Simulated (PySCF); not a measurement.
# Towards the basis-set limit for NaH

Aim: bond length, wavenumber and bond energy of NaH near the limit of CCSD(T), built from two basis sets and any small corrections listed.

Computed with PySCF 2.14.0. Level: CCSD(T) on RHF, no relativity in the base curves; scalar relativity is added as a correction.

1 further run of the same task is left out (set aside as unsound or not needed).

## Step 1: The job

| Item | Value |
| --- | --- |
| molecule | NaH |
| state | singlet, unpaired electrons none |
| smaller basis | Na cc-pCVTZ, H aug-cc-pVTZ |
| larger basis | Na cc-pCVQZ, H aug-cc-pVQZ |
| frozen core orbitals | 1 |
| extrapolation | correlation as n⁻³ (n = 3, 4), Hartree–Fock as (n+1)·exp(−9√n) |
| corrections | scalar relativity |
| distances (Å) | 1.6720, 1.7480, 1.8240, 1.9000, 1.9760, 2.0710, 2.1660 |
| masses (u) | 22.9898, 1.0078 |
| dissociation limit | Na + H |

Run with:

```
OMP_NUM_THREADS=4 python comp.py task.json out
```

## Step 2: Coupled cluster at each distance

Q: Predict the outcome of this session. Wanted: for each run, Re; ωe; ωexe; αe; De.

**Answer**, as computed:

| level | Re (Å) | ωe (cm⁻¹) | ωexe (cm⁻¹) | αe (cm⁻¹) | De (eV) |
| --- | --- | --- | --- | --- | --- |
| CCSD(T)/aug-cc-pVTZ(-PP) | 1.8973 | 1149.5 | 18.7 | 0.135 | 1.929 |
| CCSD(T)/aug-cc-pVQZ(-PP) | 1.8905 | 1161.4 | 18.9 | 0.138 | 1.950 |
| HF/CBS | 1.9145 | 1182.0 | 16.2 | 0.116 | 0.936 |
| MP2/CBS | 1.8761 | 1205.0 | 17.5 | 0.130 | 1.756 |
| CCSD/CBS | 1.8886 | 1168.8 | 19.0 | 0.139 | 1.950 |
| CCSD(T)/CBS | 1.8861 | 1169.1 | 19.2 | 0.141 | 1.961 |
| CCSD(T)/CBS+SR | 1.8847 | 1170.1 | 19.2 | 0.141 | 1.960 |

Differences from the measured constants:

| level | Re (mÅ) | ωe (%) |
| --- | --- | --- |
| CCSD(T)/aug-cc-pVTZ(-PP) | +10 | -1.9 |
| CCSD(T)/aug-cc-pVQZ(-PP) | +3 | -0.9 |
| HF/CBS | +27 | +0.8 |
| MP2/CBS | -11 | +2.8 |
| CCSD/CBS | +1 | -0.3 |
| CCSD(T)/CBS | -1 | -0.3 |
| CCSD(T)/CBS+SR | -3 | -0.2 |

The last step gives Re = 1.8847 Å, ωe = 1170.1 cm⁻¹ and De = 1.960 eV; the smaller basis alone is off from it by +12.6 mÅ and -0.03 eV. Near the minimum the mean field binds by 0.94 eV and correlation adds 1.02 eV of binding. Measured (Huber and Herzberg, Constants of Diatomic Molecules, 1979): Re = 1.8874 Å, ωe = 1172.2 cm⁻¹, so the last step misses by -2.7 mÅ and -2.1 cm⁻¹. T1 is 0.012. Spin–orbit coupling and excitations beyond (T) are left out.

**Sources of the measured values.**

Huber and Herzberg, Constants of Diatomic Molecules, 1979 reports, for the gas: bond length Re 1.8874 Å; harmonic wavenumber ωe 1172.2 cm⁻¹.
